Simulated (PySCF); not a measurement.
# N2H3 (hydrazinyl radical): UPBE0/STO-3G

What is the energy change on altering one bond length of N2H3 (hydrazinyl radical) at UPBE0/STO-3G? The job is set up through a Python script.

The results are computed with PySCF 2.14.0.

6 further runs of the same task are left out: 6 set aside as unsound or not needed.

## 1. Starting point

N2H3: 5 atoms, total charge 0, spin state doublet. SMILES: `[NH]N`. Geometry: relaxed at GFN2-xTB. This is one conformer, not always the lowest.

Bond lengths: N1–N2 1.335 Å, N1–H3 1.020 Å, N2–H4 1.011 Å, N2–H5 1.017 Å. Angles: N1–N2–H4 112.8°, N1–N2–H5 121.7°, N2–N1–H3 109.8°, H4–N2–H5 116.1°.

## 2. A single-point energy at UPBE0/STO-3G

Input file calc.py:

```python
from pyscf import gto, dft

system = gto.Mole()
system.atom = '''
N   -0.174970  -0.805480   0.447260
N   -0.126270   0.251970  -0.365880
H    0.751750  -0.989150   0.831090
H   -1.043070   0.577800  -0.638700
H    0.592550   0.964850  -0.273770
'''
system.spin = 1
system.verbose = 4
system.max_memory = 1860
system.basis = 'sto-3g'
system.build()

mf = dft.UKS(system)
mf.xc = 'pbe0'
mf.conv_tol = 1e-10
mf.grids.level = 5
mf.kernel()
if not mf.converged:
    mf = mf.newton().run(mf.mo_coeff, mf.mo_occ)

etot = mf.e_tot
print(f'total energy: {etot:.8f} hartree')
```

On the command line:

```
$ OMP_NUM_THREADS=1 python calc.py
```

The log of the run:

```text
PySCF version 2.14.0

[INPUT] num. atoms = 5
[INPUT] num. electrons = 17
[INPUT] charge = 0
[INPUT] spin (= nelec alpha-beta = 2S) = 1
[INPUT] symmetry False subgroup None
[INPUT] Mole.unit = angstrom
[INPUT] Symbol           X                Y                Z      unit          X                Y                Z       unit  Magmom
[INPUT]  1 N     -0.174970000000  -0.805480000000   0.447260000000 AA   -0.330645380015  -1.522136598815   0.845198906473 Bohr   0.0
[INPUT]  2 N     -0.126270000000   0.251970000000  -0.365880000000 AA   -0.238615717749   0.476154291607  -0.691412994456 Bohr   0.0
[INPUT]  3 H      0.751750000000  -0.989150000000   0.831090000000 AA    1.420601614142  -1.869222596114   1.570532484865 Bohr   0.0
[INPUT]  4 H     -1.043070000000   0.577800000000  -0.638700000000 AA   -1.971116628750   1.091883754774  -1.206968075760 Bohr   0.0
[INPUT]  5 H      0.592550000000   0.964850000000  -0.273770000000 AA    1.119757215111   1.823302251287  -0.517350321122 Bohr   0.0

nuclear repulsion = 36.7009277596312
number of shells = 9
number of NR pGTOs = 39
number of NR cGTOs = 13
basis = sto-3g
ecp = {}

******** <class 'pyscf.dft.uks.UKS'> ********
method = UKS
initial guess = minao
damping factor = 0
level_shift factor = 0
DIIS = <class 'pyscf.scf.diis.CDIIS'>
diis_start_cycle = 1
diis_space = 8
diis_damp = 0
SCF conv_tol = 1e-10
SCF conv_tol_grad = None
SCF max_cycles = 50
direct_scf = True
direct_scf_tol = 1e-13
number electrons alpha = 9  beta = 8
XC library pyscf.dft.libxc version 7.0.0
    S. Lehtola, C. Steigemann, M. J.T. Oliveira, and M. A.L. Marques.,  SoftwareX 7, 1–5 (2018)
XC functionals = pbe0
radial grids:
    Treutler-Ahlrichs [JCP 102, 346 (1995); DOI:10.1063/1.469408] (M4) radial grids

becke partition: Becke, JCP 88, 2547 (1988); DOI:10.1063/1.454033
pruning grids: <function nwchem_prune>
grids dens level: 5
symmetrized grids: False
atomic radii adjust function: <function treutler_atomic_radii_adjust>
small_rho_cutoff = 0
Set gradient conv threshold to 1e-05
tot grids = 154848
init E= -109.831012637723
[... the frontier-level lines of each cycle are left out ...]


cycle= 1 E= -109.593260468054  delta_E= 0.238  |g|= 0.212  |ddm|= 2.02
cycle= 2 E= -109.609849822369  delta_E= -0.0166  |g|= 0.187  |ddm|= 0.604
cycle= 3 E= -109.631773586943  delta_E= -0.0219  |g|= 0.0274  |ddm|= 0.28
cycle= 4 E= -109.632330646535  delta_E= -0.000557  |g|= 0.0121  |ddm|= 0.0516
cycle= 5 E= -109.632431577043  delta_E= -0.000101  |g|= 0.00177  |ddm|= 0.0196
cycle= 6 E= -109.632435685633  delta_E= -4.11e-06  |g|= 0.000272  |ddm|= 0.00524
cycle= 7 E= -109.632435820526  delta_E= -1.35e-07  |g|= 7.9e-05  |ddm|= 0.00102
cycle= 8 E= -109.632435831473  delta_E= -1.09e-08  |g|= 7.82e-06  |ddm|= 0.000325
cycle= 9 E= -109.632435831633  delta_E= -1.6e-10  |g|= 1.55e-06  |ddm|= 3.99e-05
cycle= 10 E= -109.63243583164  delta_E= -6.57e-12  |g|= 3.5e-07  |ddm|= 8.35e-06
Extra cycle  E= -109.63243583164  delta_E= -3.13e-13  |g|= 1.56e-07  |ddm|= 1.42e-06
converged SCF energy = -109.63243583164  <S^2> = 0.75145927  2S+1 = 2.0014587
total energy: -109.63243583 hartree
```

Run time: 3 s. Hardware: 1 thread of Arm Neoverse V2, shared host; peak memory 0.18 GiB.

## 3. The distorted shape, same level

Input file input.py:

```python
from pyscf import gto, dft

molecule = gto.M(
    atom='''
N        0.558464      -1.066142       0.665514
N        0.607164      -0.008692      -0.147626
H        1.485184      -1.249812       1.049344
H       -1.043070       0.577800      -0.638700
H        1.325984       0.704188      -0.055516
''',
    spin=1,
    basis='sto-3g',
    verbose=4,
    max_memory=1860,
)

mf = dft.UKS(molecule)
mf.xc = 'pbe0'
mf.grids.level = 5
mf.conv_tol = 1e-10
mf.kernel()
if not mf.converged:
    mf = mf.newton().run(mf.mo_coeff, mf.mo_occ)

e_final = mf.e_tot
print('Final energy', e_final)
```

On the command line:

```
$ OMP_NUM_THREADS=1 python input.py
```

The log of the run:

```text
PySCF version 2.14.0

[INPUT] num. atoms = 5
[INPUT] num. electrons = 17
[INPUT] charge = 0
[INPUT] spin (= nelec alpha-beta = 2S) = 1
[INPUT] symmetry False subgroup None
[INPUT] Mole.unit = angstrom
[INPUT] Symbol           X                Y                Z      unit          X                Y                Z       unit  Magmom
[INPUT]  1 N      0.558464000000  -1.066142000000   0.665514000000 AA    1.055344010429  -2.014716389896   1.257639192064 Bohr   0.0
[INPUT]  2 N      0.607164000000  -0.008692000000  -0.147626000000 AA    1.147373672695  -0.016425499475  -0.278972708865 Bohr   0.0
[INPUT]  3 H      1.485184000000  -1.249812000000   1.049344000000 AA    2.806591004586  -2.361802387195   1.982972770456 Bohr   0.0
[INPUT]  4 H     -1.043070000000   0.577800000000  -0.638700000000 AA   -1.971116628750   1.091883754774  -1.206968075760 Bohr   0.0
[INPUT]  5 H      1.325984000000   0.704188000000  -0.055516000000 AA    2.505746605555   1.330722460205  -0.104910035531 Bohr   0.0

nuclear repulsion = 34.4553063122889
number of shells = 9
number of NR pGTOs = 39
number of NR cGTOs = 13
basis = sto-3g
ecp = {}

[... 33 lines left out ...]
WARN: HOMO -0.0878173680031277 >= LUMO -0.0878173680031276
[... 62 lines left out ...]
converged SCF energy = -109.496129967511  <S^2> = 0.93002559  2S+1 = 2.1725797
Final energy -109.49612996751065
```

Wall time 3.9 s (1 thread of Arm Neoverse V2, shared host); peak memory 0.18 GiB.

## 4. Summary of results

At UPBE0/STO-3G:

| quantity | value |
| --- | --- |
| first shape: total energy | -109.63244 Eh |
| first shape: dipole moment | 2.39 D |
| first shape: HOMO energy (highest over α and β) | -2.36 eV |
| first shape: LUMO energy (lowest over α and β) | 3.31 eV |
| first shape: ⟨S²⟩ | 0.751 |
| distorted shape: total energy | -109.49613 Eh |
| distorted shape: dipole moment | 2.68 D |
| distorted shape: HOMO energy (highest over α and β) | -3.01 eV |
| distorted shape: LUMO energy (lowest over α and β) | 0.83 eV |
| distorted shape: ⟨S²⟩ | 0.930 |
| energy change with the N2–H4 bond stretched from 1.011 to 1.819 Å | 3.709 eV |

With the N2–H4 bond stretched from 1.011 to 1.819 Å the energy rises by 3.71 eV (358 kJ/mol). The first shape isn't relaxed at this level, so the change isn't measured from a minimum. The minimal basis adds a large error of its own. ⟨S²⟩ (distorted shape) is 0.93 where a pure doublet has 0.75: the reference is spin-contaminated. Mulliken charges (distorted shape) run from -0.19 on N1 to +0.19 on H5.
